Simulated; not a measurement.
hcp Cd was calculated with PBE (plane waves, PAW).

Numerical settings: plane-wave cutoff 520 eV, 24×24×12 k mesh (along the axes of the cell as run), Fermi–Dirac smearing of a width set by the program, scalar-relativistic PAW data made under PBE.

Cell (relaxed at this level):

```xyz
2
Lattice="3.0192 0.0000 0.0000 -1.5096 2.6147 0.0000 0.0000 0.0000 5.8004" Properties=species:S:1:pos:R:3 pbc="T T T"
Cd     1.5096     0.8716     4.3503
Cd     0.0000     1.7431     1.4501
```

Task: What does this level give for the elastic constant C44, elastic constant C33, Voigt–Reuss–Hill bulk modulus, elastic constant C66, elastic constant C11, elastic constant C12 and elastic constant C13?

Result: 
- elastic constant C44: 8.52 GPa
- elastic constant C33: 38.0 GPa
- Voigt–Reuss–Hill bulk modulus: 40.3 GPa
- elastic constant C66: 22.8 GPa
- elastic constant C11: 83.9 GPa
- elastic constant C12: 38.4 GPa
- elastic constant C13: 29.3 GPa

Measured, for comparison: elastic constant C44 19.9 GPa, elastic constant C33 50.9 GPa, elastic constant C11 114 GPa, elastic constant C12 39.5 GPa, elastic constant C13 39.9 GPa (temperature not stated, not corrected to a static lattice; as tabulated in Blaschke (2019), arXiv:1902.02451). Computed (rounded) less measured: elastic constant C44 -57 %, elastic constant C33 -25 %, elastic constant C11 -26 %, elastic constant C12 -3 %, elastic constant C13 -27 %.

Elastic constants are with the ions relaxed.

The computed numbers hold no vibrational or temperature effects.

The result took roughly 28 core-minutes.
